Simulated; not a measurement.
# B₂F (doublet): PBE, BLYP, r2SCAN, B97M-V, PBE0, B3LYP, wB97M-V over vertical spin and charge gaps, def2-QZVPP, part 2 of 3

Gaussian basis; def2-QZVPP, all electrons in the functionals. The steps go on from the part before.

### Step 13. r2SCAN, charge 1, triplet

in.yaml

```yaml
crystal:
  periodic: [false, false, false]
  atoms:
    - {symbol: B, position_ang: [0.000000, -0.075298, 1.454571]}
    - {symbol: B, position_ang: [0.000000, 0.130064, -0.093193]}
    - {symbol: F, position_ang: [0.000000, -0.054766, -1.361378]}
basis:
  gaussian: {orbitals: "def2-QZVPP.json"}
total_charge: 1
magnetization: {spin_polarized: true, initial_magnetization: 2}
hamiltonian: {xc: {name: r2SCAN}}
```

Command:

```bash
dft run in.yaml --threads 1 --pin off --events-out ev --progress --plain --max-ram 2393MiB
```

The program printed, cut to the lines that bear on the results:

```text
Functional definition: r2SCAN
  name "r2SCAN"
  cite "Furness, Kaplan, Ning, Perdew & Sun, J. Phys. Chem. Lett. 11, 8208 (2020) doi:10.1021/acs.jpclett.0c02405"
  cite "Furness, Kaplan, Ning, Perdew & Sun, J. Phys. Chem. Lett. 11, 9248 (2020) doi:10.1021/acs.jpclett.0c03077"
  parent r2scan
[...]
573 factors; their error is unknown
[...]
mean field -4056.10143857 eV, -149.0589785431 hartree, gradient 9.4e-6 eV, S^2 2.004076; 4 other end points of the search recorded, 0 dependent functions left out
reference -4056.10145066 eV, -149.0589789874 hartree; 10, 8 occupied and 161, 163 virtual orbitals, 573 factors
Total energy: -4056.10145066 eV, -149.0589789874 hartree
```

It took 17 s on 1 thread of INTEL XEON PLATINUM 8581C at 2.10GHz, shared host; peak memory 0.33 GiB.

From the report: ⟨S²⟩ of the determinant 2.004 (pure triplet: 2.00).

From charge 0, doublet: +204.0 kcal/mol.

### Step 14. B97M-V, charge 0, doublet

in.yaml, as its differences from that of step 13:

```diff
@@ -8,4 +8,3 @@
   gaussian: {orbitals: "def2-QZVPP.json"}
-total_charge: 1
-magnetization: {spin_polarized: true, initial_magnetization: 2}
-hamiltonian: {xc: {name: r2SCAN}}
+magnetization: {spin_polarized: true, initial_magnetization: 1}
+hamiltonian: {xc: {name: B97M-V}}
```

Launched as before.

The program printed, cut to the lines that bear on the results:

```text
Functional definition: B97M-V
  name "B97M-V"
  cite "Mardirossian & Head-Gordon, J. Chem. Phys. 142, 074111 (2015) doi:10.1063/1.4907719"
  cite "Becke, J. Chem. Phys. 107, 8554 (1997) doi:10.1063/1.475007"
  cite "Vydrov & Van Voorhis, J. Chem. Phys. 133, 244103 (2010) doi:10.1063/1.3521275"
  # Of w^i u^j: cxij and so on, Table III.
[...]
  gx(w, u) = cx00 + cx01*u + cx02*u^2 + (cx10 + cx11*u)*w
[...]
  gos(w, u) = cos00 + cos01*u + cos03*u^3 + cos10*w + cos32*w^3*u^2
[...]
      + integral(e_c_pw_mod_opposite_spin*gos(b97_w_opposite, b97_u_opposite)) + vv10(b, c)
573 factors; their error is unknown
[...]
mean field -4066.33889574 eV, -149.4351981550 hartree, gradient 3.6e-6 eV, S^2 1.520361; 14 other end points of the search recorded, 0 dependent functions left out
reference -4066.33895337 eV, -149.4352002728 hartree; 10, 9 occupied and 161, 162 virtual orbitals, 573 factors
Total energy: -4066.33895337 eV, -149.4352002728 hartree
```

Wall time 55 s (1 thread of INTEL XEON PLATINUM 8581C at 2.10GHz, shared host); peak memory 0.43 GiB.

From the report: ⟨S²⟩ of the determinant 1.520 (pure doublet: 0.75). The determinant is far from a pure spin state, so its energy mixes those of several spin states (harmless only where they are near-degenerate, as at dissociation).

### Step 15. B97M-V, charge 0, quartet

in.yaml, as its differences from that of step 14:

```diff
@@ -8,3 +8,3 @@
   gaussian: {orbitals: "def2-QZVPP.json"}
-magnetization: {spin_polarized: true, initial_magnetization: 1}
+magnetization: {spin_polarized: true, initial_magnetization: 3}
 hamiltonian: {xc: {name: B97M-V}}
```

Launched as before.

The program printed, cut to the lines that bear on the results:

```text
Functional definition: B97M-V
  name "B97M-V"
  cite "Mardirossian & Head-Gordon, J. Chem. Phys. 142, 074111 (2015) doi:10.1063/1.4907719"
  cite "Becke, J. Chem. Phys. 107, 8554 (1997) doi:10.1063/1.475007"
  cite "Vydrov & Van Voorhis, J. Chem. Phys. 133, 244103 (2010) doi:10.1063/1.3521275"
  # Of w^i u^j: cxij and so on, Table III.
[...]
  gx(w, u) = cx00 + cx01*u + cx02*u^2 + (cx10 + cx11*u)*w
[...]
  gos(w, u) = cos00 + cos01*u + cos03*u^3 + cos10*w + cos32*w^3*u^2
[...]
      + integral(e_c_pw_mod_opposite_spin*gos(b97_w_opposite, b97_u_opposite)) + vv10(b, c)
573 factors; their error is unknown
[...]
mean field -4066.89835947 eV, -149.4557580677 hartree, gradient 8.2e-5 eV, S^2 3.753247; 0 other end points of the search recorded, 0 dependent functions left out
reference -4066.89842126 eV, -149.4557603384 hartree; 11, 8 occupied and 160, 163 virtual orbitals, 573 factors
Total energy: -4066.89842126 eV, -149.4557603384 hartree
```

Run time: 5.5 s. Hardware: 1 thread of INTEL XEON PLATINUM 8581C at 2.10GHz, shared host; peak memory 0.31 GiB.

From the report: ⟨S²⟩ of the determinant 3.753 (pure quartet: 3.75).

From charge 0, doublet: -12.9 kcal/mol.

### Step 16. B97M-V, charge 1, singlet

in.yaml, as its differences from that of step 15:

```diff
@@ -8,3 +8,4 @@
   gaussian: {orbitals: "def2-QZVPP.json"}
-magnetization: {spin_polarized: true, initial_magnetization: 3}
+total_charge: 1
+magnetization: {spin_polarized: true, initial_magnetization: 0}
 hamiltonian: {xc: {name: B97M-V}}
```

The command is unchanged.

The program printed, cut to the lines that bear on the results:

```text
Functional definition: B97M-V
  name "B97M-V"
  cite "Mardirossian & Head-Gordon, J. Chem. Phys. 142, 074111 (2015) doi:10.1063/1.4907719"
  cite "Becke, J. Chem. Phys. 107, 8554 (1997) doi:10.1063/1.475007"
  cite "Vydrov & Van Voorhis, J. Chem. Phys. 133, 244103 (2010) doi:10.1063/1.3521275"
  # Of w^i u^j: cxij and so on, Table III.
[...]
  gx(w, u) = cx00 + cx01*u + cx02*u^2 + (cx10 + cx11*u)*w
[...]
  gos(w, u) = cos00 + cos01*u + cos03*u^3 + cos10*w + cos32*w^3*u^2
[...]
      + integral(e_c_pw_mod_opposite_spin*gos(b97_w_opposite, b97_u_opposite)) + vv10(b, c)
573 factors; their error is unknown
[...]
mean field -4057.22351494 eV, -149.1002140890 hartree, gradient 4.3e-6 eV, S^2 0.872783; 10 other end points of the search recorded, 0 dependent functions left out
reference -4057.22356565 eV, -149.1002159528 hartree; 9, 9 occupied and 162, 162 virtual orbitals, 573 factors
Total energy: -4057.22356565 eV, -149.1002159528 hartree
```

It took 60 s on 1 thread of INTEL XEON PLATINUM 8581C at 2.10GHz, shared host; peak memory 0.42 GiB.

From the report: ⟨S²⟩ of the determinant 0.873 (pure singlet: 0.00). The determinant is far from a pure spin state, so its energy mixes those of several spin states (harmless only where they are near-degenerate, as at dissociation).

From charge 0, doublet: +210.2 kcal/mol.

### Step 17. B97M-V, charge 1, triplet

in.yaml, as its differences from that of step 16:

```diff
@@ -9,3 +9,3 @@
 total_charge: 1
-magnetization: {spin_polarized: true, initial_magnetization: 0}
+magnetization: {spin_polarized: true, initial_magnetization: 2}
 hamiltonian: {xc: {name: B97M-V}}
```

Launched as before.

The program printed, cut to the lines that bear on the results:

```text
Functional definition: B97M-V
  name "B97M-V"
  cite "Mardirossian & Head-Gordon, J. Chem. Phys. 142, 074111 (2015) doi:10.1063/1.4907719"
  cite "Becke, J. Chem. Phys. 107, 8554 (1997) doi:10.1063/1.475007"
  cite "Vydrov & Van Voorhis, J. Chem. Phys. 133, 244103 (2010) doi:10.1063/1.3521275"
  # Of w^i u^j: cxij and so on, Table III.
[...]
  gx(w, u) = cx00 + cx01*u + cx02*u^2 + (cx10 + cx11*u)*w
[...]
  gos(w, u) = cos00 + cos01*u + cos03*u^3 + cos10*w + cos32*w^3*u^2
[...]
      + integral(e_c_pw_mod_opposite_spin*gos(b97_w_opposite, b97_u_opposite)) + vv10(b, c)
573 factors; their error is unknown
[...]
mean field -4057.64734030 eV, -149.1157893837 hartree, gradient 6.3e-6 eV, S^2 2.002471; 5 other end points of the search recorded, 0 dependent functions left out
reference -4057.64739588 eV, -149.1157914265 hartree; 10, 8 occupied and 161, 163 virtual orbitals, 573 factors
Total energy: -4057.64739588 eV, -149.1157914265 hartree
```

Wall time 28 s (1 thread of INTEL XEON PLATINUM 8581C at 2.10GHz, shared host); peak memory 0.38 GiB.

From the report: ⟨S²⟩ of the determinant 2.002 (pure triplet: 2.00).

From charge 0, doublet: +200.4 kcal/mol.

### Step 18. PBE0, charge 0, doublet

in.yaml, as its differences from that of step 17:

```diff
@@ -8,4 +8,4 @@
   gaussian: {orbitals: "def2-QZVPP.json"}
-total_charge: 1
-magnetization: {spin_polarized: true, initial_magnetization: 2}
-hamiltonian: {xc: {name: B97M-V}}
+magnetization: {spin_polarized: true, initial_magnetization: 1}
+hamiltonian: {xc: {name: PBE0}}
+output: {orbitals: {seedname: orbitals}}
```

Same command.

The program printed, cut to the lines that bear on the results:

```text
Functional definition: PBE0
  name "PBE0"
  cite "Adamo & Barone, J. Chem. Phys. 110, 6158 (1999) doi:10.1063/1.478522"
  cite "Perdew, Burke & Ernzerhof, Phys. Rev. Lett. 77, 3865 (1996) doi:10.1103/PhysRevLett.77.3865"
  parent pbe
[...]
573 factors; their error is unknown
[...]
mean field -4062.18324898 eV, -149.2824809533 hartree, gradient 3.1e-6 eV, S^2 1.648985; 10 other end points of the search recorded, 0 dependent functions left out
reference -4062.18327915 eV, -149.2824820620 hartree; 10, 9 occupied and 161, 162 virtual orbitals, 573 factors
Total energy: -4062.18327915 eV, -149.2824820620 hartree
```

Wall time 19 s (1 thread of INTEL XEON PLATINUM 8581C at 2.10GHz, shared host); peak memory 0.35 GiB.

From the report: ⟨S²⟩ of the determinant 1.649 (pure doublet: 0.75). The determinant is far from a pure spin state, so its energy mixes those of several spin states (harmless only where they are near-degenerate, as at dissociation).

### Step 19. PBE0, charge 0, quartet

in.yaml, as its differences from that of step 18:

```diff
@@ -8,3 +8,3 @@
   gaussian: {orbitals: "def2-QZVPP.json"}
-magnetization: {spin_polarized: true, initial_magnetization: 1}
+magnetization: {spin_polarized: true, initial_magnetization: 3}
 hamiltonian: {xc: {name: PBE0}}
```

The command is unchanged.

The program printed, cut to the lines that bear on the results:

```text
Functional definition: PBE0
  name "PBE0"
  cite "Adamo & Barone, J. Chem. Phys. 110, 6158 (1999) doi:10.1063/1.478522"
  cite "Perdew, Burke & Ernzerhof, Phys. Rev. Lett. 77, 3865 (1996) doi:10.1103/PhysRevLett.77.3865"
  parent pbe
[...]
573 factors; their error is unknown
[...]
mean field -4062.69217597 eV, -149.3011836753 hartree, gradient 6.9e-6 eV, S^2 3.752108; 0 other end points of the search recorded, 0 dependent functions left out
reference -4062.69220886 eV, -149.3011848839 hartree; 11, 8 occupied and 160, 163 virtual orbitals, 573 factors
Total energy: -4062.69220886 eV, -149.3011848839 hartree
```

Wall time 2.3 s (1 thread of INTEL XEON PLATINUM 8581C at 2.10GHz, shared host); peak memory 0.25 GiB.

From the report: ⟨S²⟩ of the determinant 3.752 (pure quartet: 3.75).

From charge 0, doublet: -11.7 kcal/mol.

### Step 20. PBE0, charge 1, singlet

in.yaml, as its differences from that of step 19:

```diff
@@ -8,3 +8,4 @@
   gaussian: {orbitals: "def2-QZVPP.json"}
-magnetization: {spin_polarized: true, initial_magnetization: 3}
+total_charge: 1
+magnetization: {spin_polarized: true, initial_magnetization: 0}
 hamiltonian: {xc: {name: PBE0}}
```

The command is unchanged.

The program printed, cut to the lines that bear on the results:

```text
Functional definition: PBE0
  name "PBE0"
  cite "Adamo & Barone, J. Chem. Phys. 110, 6158 (1999) doi:10.1063/1.478522"
  cite "Perdew, Burke & Ernzerhof, Phys. Rev. Lett. 77, 3865 (1996) doi:10.1103/PhysRevLett.77.3865"
  parent pbe
[...]
573 factors; their error is unknown
[...]
mean field -4053.03676816 eV, -148.9463539827 hartree, gradient 1.1e-6 eV, S^2 0.937520; 8 other end points of the search recorded, 0 dependent functions left out
reference -4053.03679496 eV, -148.9463549679 hartree; 9, 9 occupied and 162, 162 virtual orbitals, 573 factors
Total energy: -4053.03679496 eV, -148.9463549679 hartree
```

Run time: 15 s. Hardware: 1 thread of INTEL XEON PLATINUM 8581C at 2.10GHz, shared host; peak memory 0.36 GiB.

From the report: ⟨S²⟩ of the determinant 0.938 (pure singlet: 0.00). The determinant is far from a pure spin state, so its energy mixes those of several spin states (harmless only where they are near-degenerate, as at dissociation).

From charge 0, doublet: +210.9 kcal/mol.

### Step 21. PBE0, charge 1, triplet

in.yaml, as its differences from that of step 20:

```diff
@@ -9,3 +9,3 @@
 total_charge: 1
-magnetization: {spin_polarized: true, initial_magnetization: 0}
+magnetization: {spin_polarized: true, initial_magnetization: 2}
 hamiltonian: {xc: {name: PBE0}}
```

The command is unchanged.

The program printed, cut to the lines that bear on the results:

```text
Functional definition: PBE0
  name "PBE0"
  cite "Adamo & Barone, J. Chem. Phys. 110, 6158 (1999) doi:10.1063/1.478522"
  cite "Perdew, Burke & Ernzerhof, Phys. Rev. Lett. 77, 3865 (1996) doi:10.1103/PhysRevLett.77.3865"
  parent pbe
[...]
573 factors; their error is unknown
[...]
mean field -4053.40547957 eV, -148.9599038772 hartree, gradient 7.0e-6 eV, S^2 2.002343; 1 other end points of the search recorded, 0 dependent functions left out
reference -4053.40550816 eV, -148.9599049280 hartree; 10, 8 occupied and 161, 163 virtual orbitals, 573 factors
Total energy: -4053.40550816 eV, -148.9599049280 hartree
```

It took 6 s on 1 thread of INTEL XEON PLATINUM 8581C at 2.10GHz, shared host; peak memory 0.35 GiB.

From the report: ⟨S²⟩ of the determinant 2.002 (pure triplet: 2.00).

From charge 0, doublet: +202.4 kcal/mol.

### Step 22. B3LYP, charge 0, doublet

in.yaml, as its differences from that of step 21:

```diff
@@ -8,5 +8,3 @@
   gaussian: {orbitals: "def2-QZVPP.json"}
-total_charge: 1
-magnetization: {spin_polarized: true, initial_magnetization: 2}
-hamiltonian: {xc: {name: PBE0}}
-output: {orbitals: {seedname: orbitals}}
+magnetization: {spin_polarized: true, initial_magnetization: 1}
+hamiltonian: {xc: {name: B3LYP}}
```

The command is unchanged.

The program printed, cut to the lines that bear on the results:

```text
Functional definition: B3LYP
  name "B3LYP"
  cite "Stephens, Devlin, Chabalowski & Frisch, J. Phys. Chem. 98, 11623 (1994) doi:10.1021/j100096a001"
  cite "Becke, Phys. Rev. A 38, 3098 (1988) doi:10.1103/PhysRevA.38.3098"
  cite "Lee, Yang & Parr, Phys. Rev. B 37, 785 (1988) doi:10.1103/PhysRevB.37.785"
  cite "Vosko, Wilk & Nusair, Can. J. Phys. 58, 1200 (1980) doi:10.1139/p80-159"
[...]
573 factors; their error is unknown
[...]
mean field -4066.95069626 eV, -149.4576814092 hartree, gradient 3.0e-6 eV, S^2 1.601193; 10 other end points of the search recorded, 0 dependent functions left out
reference -4066.95089459 eV, -149.4576886978 hartree; 10, 9 occupied and 161, 162 virtual orbitals, 573 factors
Total energy: -4066.95089459 eV, -149.4576886978 hartree
```

Wall time 18 s (1 thread of INTEL XEON PLATINUM 8581C at 2.10GHz, shared host); peak memory 0.35 GiB.

From the report: ⟨S²⟩ of the determinant 1.601 (pure doublet: 0.75). The determinant is far from a pure spin state, so its energy mixes those of several spin states (harmless only where they are near-degenerate, as at dissociation).

(Continued in part 3 of 3.)

Hardware used for the timed runs behind this: one thread of Intel Xeon Platinum 8581C. The machines were shared with other jobs. The program was a development build.
